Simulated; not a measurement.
# AlNH (doublet): correlated methods under varied settings at distance N2–H3 = 1.110 Å, part 2 of 2

Gaussian basis; the settings change from run to run. Earlier steps stand in the parts before.

### 4 BCCD on ROHF/aug-cc-pVDZ

Input file in.yaml:

```yaml
crystal:
  periodic: [false, false, false]
  atoms:
    - {symbol: Al, position_ang: [0.000000, 0.031096, 0.638125]}
    - {symbol: N, position_ang: [0.000000, -0.108241, -1.093705]}
    - {symbol: H, position_ang: [0.000000, 0.671751, -1.883459]}
basis:
  gaussian: {orbitals: aug-cc-pVDZ}
magnetization: {spin_polarized: false, initial_magnetization: 1}
correlation: {method: bccd, electrons: outside_noble_gas}
accuracy: high
output: {forces: true}
```

The run is started by

```
dft run in.yaml --threads 1 --pin off --events-out ev --progress --plain --max-ram 2393MiB
```

Log:

```text
Functional definition: HF
  name "HF"
  cite "Fock, Z. Phys. 61, 126 (1930) doi:10.1007/BF01340294"
  parent pbe
  exchange = exact_x
  correlation = 0
1103 factors; integrals over basis functions are off by at most 3.4e-9 eV
mean field evaluation 1: about -8071.8332 eV, gradient 4.6e1 eV
mean field evaluation 2: about -8071.8356 eV, gradient 4.6e1 eV
mean field evaluation 4: about -8077.9103 eV, gradient 5.1e0 eV
mean field evaluation 8: about -8077.9820 eV, gradient 3.0e0 eV
mean field evaluation 16: about -8078.7903 eV, gradient 1.6e-3 eV
mean field evaluation 32: about -8078.9806 eV, gradient 3.7e-3 eV
mean field evaluation 64: about -8078.4239 eV, gradient 5.0e0 eV
mean field evaluation 96: about -8078.7903 eV, gradient 1.0e-7 eV
mean field evaluation 128: about -8078.9255 eV, gradient 3.5e-1 eV
mean field evaluation 160: about -8078.7903 eV, gradient 5.1e-4 eV
mean field evaluation 192: about -8071.8629 eV, gradient 3.2e0 eV
mean field evaluation 224: about -8077.9794 eV, gradient 9.0e-1 eV
mean field evaluation 256: about -8077.8485 eV, gradient 2.6e0 eV
mean field evaluation 288: about -8077.9255 eV, gradient 9.8e-1 eV
mean field evaluation 320: about -8077.9203 eV, gradient 1.1e0 eV
mean field evaluation 352: about -8078.7903 eV, gradient 6.6e-4 eV
mean field evaluation 384: about -8078.7903 eV, gradient 9.2e-2 eV
mean field evaluation 416: about -8071.6352 eV, gradient 3.6e-4 eV
mean field evaluation 448: about -8070.4310 eV, gradient 2.5e0 eV
mean field evaluation 480: about -8069.6769 eV, gradient 1.7e0 eV
mean field evaluation 512: about -8070.5449 eV, gradient 3.0e0 eV
mean field evaluation 544: about -8073.5644 eV, gradient 4.8e0 eV
mean field evaluation 576: about -8077.3510 eV, gradient 5.5e0 eV
mean field evaluation 608: about -8078.1270 eV, gradient 1.6e0 eV
mean field evaluation 640: about -8078.0820 eV, gradient 1.3e0 eV
mean field evaluation 672: about -8061.0435 eV, gradient 1.3e1 eV
mean field evaluation 704: about -8067.5655 eV, gradient 7.7e0 eV
mean field -8078.98058082 eV, -296.8970602153 hartree, gradient 3.4e-8 eV, S^2 0.750000; 10 other end points of the search recorded, 0 dependent functions left out
mean field evaluation 736: about -8069.0875 eV, gradient 4.1e1 eV
mean field evaluation 768: about -8079.0890 eV, gradient 7.6e-1 eV
mean field evaluation 800: about -8079.1091 eV, gradient 1.1e-1 eV
mean field evaluation 832: about -8075.1256 eV, gradient 6.7e0 eV
determinant -8078.98058082 eV, -296.8970602153 hartree, with singles and doubles -8085.05829381 eV, -297.1204120481 hartree
determinant -8078.79033633 eV, -296.8900688593 hartree, with singles and doubles -8085.16703195 eV, -297.1244081012 hartree
determinant -8073.86206763 eV, -296.7089583250 hartree, with singles and doubles -8081.31495491 eV, -296.9828468810 hartree
determinant -8078.98058082 eV, -296.8970602153 hartree, with singles and doubles -8085.04218970 eV, -297.1198202331 hartree
determinant -8078.79033633 eV, -296.8900688593 hartree, with singles and doubles -8085.20623519 eV, -297.1258487935 hartree
mean field evaluation 864: about -8078.7903 eV, gradient 2.0e-8 eV
6 core orbitals not correlated: weight in the atoms' cores, before any rotation towards them, 1.000 or more for the frozen orbitals, at most 0.000 for the correlated occupied ones
reference -8078.79033633 eV, -296.8900688593 hartree; 5, 4 occupied and 48, 49 virtual orbitals, 1103 factors
second order -5.39499367 eV of doubles, -0.08444585 eV of singles
cycle   1  -6.37795478 eV  change    3.8e-2 eV  update   7.6e-2
cycle   2  -6.40600500 eV  change   -2.8e-2 eV  update   2.3e-2
cycle   3  -6.38408083 eV  change    2.2e-2 eV  update   1.4e-2
cycle   4  -6.36533186 eV  change    1.9e-2 eV  update   8.5e-3
cycle   5  -6.36111549 eV  change    4.2e-3 eV  update   5.8e-3
cycle   6  -6.35854169 eV  change    2.6e-3 eV  update   4.1e-3
cycle   7  -6.35574026 eV  change    2.8e-3 eV  update   2.8e-3
cycle   8  -6.35315890 eV  change    2.6e-3 eV  update   1.9e-3
cycle   9  -6.35120995 eV  change    1.9e-3 eV  update   1.3e-3
cycle  10  -6.34985915 eV  change    1.4e-3 eV  update   7.4e-4
cycle  11  -6.34926164 eV  change    6.0e-4 eV  update   3.7e-4
cycle  12  -6.34910826 eV  change    1.5e-4 eV  update   1.5e-4
cycle  13  -6.34913728 eV  change   -2.9e-5 eV  update   6.6e-5
cycle  14  -6.34909731 eV  change    4.0e-5 eV  update   2.8e-5
cycle  15  -6.34910410 eV  change   -6.8e-6 eV  update   1.4e-5
cycle  16  -6.34910363 eV  change    4.7e-7 eV  update   7.6e-6
cycle  17  -6.34910187 eV  change    1.8e-6 eV  update   4.5e-6
cycle  18  -6.34910350 eV  change   -1.6e-6 eV  update   2.7e-6
cycle  19  -6.34910535 eV  change   -1.8e-6 eV  update   1.7e-6
cycle  20  -6.34910633 eV  change   -9.8e-7 eV  update   1.0e-6
cycle  21  -6.34910711 eV  change   -7.8e-7 eV  update   3.8e-7
cycle  22  -6.34910727 eV  change   -1.6e-7 eV  update   2.7e-7
cycle  23  -6.34910750 eV  change   -2.3e-7 eV  update   2.2e-7
cycle  24  -6.34910745 eV  change    5.3e-8 eV  update   1.2e-7
cycle  25  -6.34910765 eV  change   -2.1e-7 eV  update   6.8e-8
cycle  26  -6.34910769 eV  change   -3.7e-8 eV  update   1.2e-7
cycle  27  -6.34910773 eV  change   -4.2e-8 eV  update   4.5e-8
cycle  28  -6.34910775 eV  change   -2.1e-8 eV  update   2.6e-8
cycle  29  -6.34910777 eV  change   -1.7e-8 eV  update   1.5e-8
cycle  30  -6.34910778 eV  change   -1.1e-8 eV  update   9.7e-9
cycle  31  -6.34910778 eV  change   -4.2e-9 eV  update   5.7e-9
cycle  32  -6.34910779 eV  change   -4.5e-9 eV  update   3.3e-9
cycle  33  -6.34910779 eV  change   -1.5e-9 eV  update   1.6e-9
cycle  34  -6.34910779 eV  change  -6.7e-10 eV  update  7.4e-10
the calculation of the forces begins
Total energy: -8085.13944412 eV, -297.1233942670 hartree
Atom 0 at     0.000000     0.031096     0.638125 Å, force     0.000000     0.125173     1.518573 eV/Å
Atom 1 at     0.000000    -0.108241    -1.093705 Å, force    -0.000000     1.849273    -3.524379 eV/Å
Atom 2 at     0.000000     0.671751    -1.883459 Å, force     0.000000    -1.974446     2.005806 eV/Å
Dipole moment:    -0.000000     0.090744     0.194326 e Å
```

It took 44 s on 1 thread of Arm Neoverse V1, shared host; peak memory 0.51 GiB.

From the report: correlation -6.3491 eV; largest double amplitude 0.06.

### 5 CASSCF(5,4)/def2-mTZVP

in.yaml, as its differences from that of step 4:

```diff
@@ -7,6 +7,5 @@
 basis:
-  gaussian: {orbitals: aug-cc-pVDZ}
+  gaussian: {orbitals: def2-mTZVP}
 magnetization: {spin_polarized: false, initial_magnetization: 1}
-correlation: {method: bccd, electrons: outside_noble_gas}
-accuracy: high
+correlation: {active_space: {window: {electrons: 5, orbitals: 4}}}
 output: {forces: true}
```

The command is unchanged.

Log:

```text
Functional definition: HF
  name "HF"
  cite "Fock, Z. Phys. 61, 126 (1930) doi:10.1007/BF01340294"
  parent pbe
  exchange = exact_x
  correlation = 0
382 factors; integrals over basis functions are off by at most 1.2e-3 eV
mean field evaluation 1: about -8072.4695 eV, gradient 4.5e1 eV
mean field evaluation 2: about -8072.4977 eV, gradient 4.5e1 eV
mean field evaluation 4: about -8078.1426 eV, gradient 5.2e0 eV
mean field evaluation 8: about -8078.1416 eV, gradient 4.3e0 eV
mean field evaluation 16: about -8079.1070 eV, gradient 2.0e-3 eV
mean field evaluation 32: about -8079.2655 eV, gradient 8.4e-2 eV
mean field evaluation 64: about -8074.0077 eV, gradient 1.5e-6 eV
mean field evaluation 96: about -8074.0218 eV, gradient 2.7e-1 eV
mean field evaluation 128: about -8079.2578 eV, gradient 1.2e0 eV
mean field evaluation 160: about -8079.0927 eV, gradient 1.0e0 eV
mean field -8079.26583380 eV, -296.9075430692 hartree, gradient 5.1e-6 eV, S^2 0.750000; 10 other end points of the search recorded, 0 dependent functions left out
reference -8079.26583380 eV, -296.9075430692 hartree; 11, 10 occupied and 33, 34 virtual orbitals, 382 factors
state -8079.89693764 eV, -296.9307357072 hartree
2 active orbitals were swapped for others, from the solution at -8079.68650179 eV, -296.9230023325 hartree to that at -8079.89693764 eV, -296.9307357072 hartree; typed "places" are swapped only where nearly empty or full, and so, without "given_window_search", are "orbital_numbers", "shells" and a window whose orbitals a file names under [Active]
the calculation of the forces begins
Total energy: -8079.89693764 eV, -296.9307357072 hartree
Atom 0 at     0.000000     0.031096     0.638125 Å, force     0.000000     0.040656     2.325538 eV/Å
Atom 1 at     0.000000    -0.108241    -1.093705 Å, force    -0.000000     1.950151    -4.016101 eV/Å
Atom 2 at     0.000000     0.671751    -1.883459 Å, force     0.000000    -1.990808     1.690563 eV/Å
Dipole moment:    -0.000000     0.306913    -0.144974 e Å
```

Wall time 4 s (1 thread of Arm Neoverse V1, shared host).

From the report: 24 determinants; active occupations 2.00, 1.97, 1.00, 0.03.

### 6 CCSDT(Q)/B/6-31G

in.yaml, as its differences from that of step 5:

```diff
@@ -7,5 +7,5 @@
 basis:
-  gaussian: {orbitals: def2-mTZVP}
+  gaussian: {orbitals: 6-31G}
 magnetization: {spin_polarized: false, initial_magnetization: 1}
-correlation: {active_space: {window: {electrons: 5, orbitals: 4}}}
-output: {forces: true}
+hamiltonian: {xc: {name: PBE}}
+correlation: {method: ccsdt_q_b, electrons: all}
```

Launched as before.

Log:

```text
Functional definition: PBE
  name "PBE"
  cite "Perdew, Burke & Ernzerhof, Phys. Rev. Lett. 77, 3865 (1996) doi:10.1103/PhysRevLett.77.3865"
  parent pbe
  parameter kappa = 0.804
  parameter beta = 0.06672455060314922
  exchange = pbe_x(kappa = kappa, mu = beta*pi^2/3)
  correlation = pbe_c(beta = beta)
512 factors; integrals over basis functions are off by at most 1.4e-7 eV
mean field evaluation 1: about -8077.0295 eV, gradient 7.9e1 eV
mean field evaluation 2: about -8077.0234 eV, gradient 7.9e1 eV
mean field evaluation 4: about -8080.7300 eV, gradient 5.9e1 eV
mean field evaluation 8: about -8094.4133 eV, gradient 2.2e0 eV
mean field evaluation 16: about -8094.4282 eV, gradient 1.7e-2 eV
mean field evaluation 32: about -8093.8911 eV, gradient 1.8e-4 eV
mean field evaluation 64: about -8094.2505 eV, gradient 2.2e0 eV
mean field -8094.42821757 eV, -297.4647503953 hartree, gradient 8.0e-6 eV, S^2 0.750000; 7 other end points of the search recorded, 0 dependent functions left out
mean field evaluation 96: about -8076.8329 eV, gradient 2.3e0 eV
mean field evaluation 128: about -8077.5293 eV, gradient 6.1e-2 eV
mean field evaluation 160: about -8077.5299 eV, gradient 1.5e-2 eV
mean field evaluation 192: about -8074.7933 eV, gradient 3.7e0 eV
mean field evaluation 224: about -8077.4744 eV, gradient 2.2e-1 eV
reference -8076.10656700 eV, -296.7914421555 hartree; 11, 10 occupied and 13, 14 virtual orbitals, 512 factors
second order -5.15811173 eV of doubles, -0.53538355 eV of singles
cycle   1  -4.73429974 eV  change    9.6e-1 eV  update   1.7e-1
cycle   2  -5.31393925 eV  change   -5.8e-1 eV  update   1.3e-1
cycle   3  -5.52714808 eV  change   -2.1e-1 eV  update   3.3e-2
cycle   4  -5.60609707 eV  change   -7.9e-2 eV  update   1.8e-2
cycle   5  -5.61361977 eV  change   -7.5e-3 eV  update   8.7e-3
cycle   6  -5.61318226 eV  change    4.4e-4 eV  update   4.4e-3
cycle   7  -5.61601342 eV  change   -2.8e-3 eV  update   2.3e-3
cycle   8  -5.61705081 eV  change   -1.0e-3 eV  update   1.3e-3
cycle   9  -5.61645766 eV  change    5.9e-4 eV  update   9.1e-4
cycle  10  -5.61595183 eV  change    5.1e-4 eV  update   5.3e-4
cycle  11  -5.61639647 eV  change   -4.4e-4 eV  update   3.5e-4
cycle  12  -5.61605042 eV  change    3.5e-4 eV  update   2.6e-4
cycle  13  -5.61599688 eV  change    5.4e-5 eV  update   1.4e-4
cycle  14  -5.61605398 eV  change   -5.7e-5 eV  update   8.6e-5
cycle  15  -5.61600320 eV  change    5.1e-5 eV  update   4.9e-5
cycle  16  -5.61600875 eV  change   -5.6e-6 eV  update   2.7e-5
cycle  17  -5.61600935 eV  change   -5.9e-7 eV  update   1.6e-5
cycle  18  -5.61601737 eV  change   -8.0e-6 eV  update   8.4e-6
cycle  19  -5.61602175 eV  change   -4.4e-6 eV  update   5.1e-6
cycle  20  -5.61602653 eV  change   -4.8e-6 eV  update   3.0e-6
cycle  21  -5.61602937 eV  change   -2.8e-6 eV  update   1.9e-6
cycle  22  -5.61602845 eV  change    9.3e-7 eV  update   1.3e-6
perturbative correction -0.04700976 eV, -0.0017275767 hartree
Total energy: -8081.76960520 eV, -296.9995549711 hartree
```

Run time: 21 s. Hardware: 1 thread of Arm Neoverse V1, shared host; peak memory 0.51 GiB.

From the report: correlation -5.6630 eV; T1 0.019; largest double amplitude 0.12. The orbitals are Kohn-Sham ones, so correlation energy and T1 don't compare with those on Hartree-Fock orbitals.

### 7 The runs in one table

 † marks a result that the program doubts.

```csv
level,correlated,functions,energy (eV),time
CCSDT(Q)/B on UHF/cc-pVDZ,outside noble gas,37,-8085.0265,33 s
"MRCISD+Q(1,5)/6-31G* (lowest root of an average) †",outside noble gas,36,-8084.1431,2 s
BCCD on ROHF/aug-cc-pVDZ,outside noble gas,59,-8085.1394,44 s
"CASSCF(5,4)/def2-mTZVP",,44,-8079.8969,4 s
CCSDT(Q)/B/6-31G (on PBE orbitals),all,24,-8081.7696,21 s
```

### 8 Results

This closing draws on all 2 parts.

| quantity | value |
| --- | --- |
| runs | 5 |
| quickest | MRCISD+Q(1,5)/6-31G* (lowest root of an average) †, 2 s |
| slowest | BCCD on ROHF/aug-cc-pVDZ, 44 s |

Total energies in different bases, with other cores or another treatment of relativity can't be set against each other. BCCD on ROHF/aug-cc-pVDZ took 21 times as long as MRCISD+Q(1,5)/6-31G* (lowest root of an average) †; the jobs differ in more than the method.
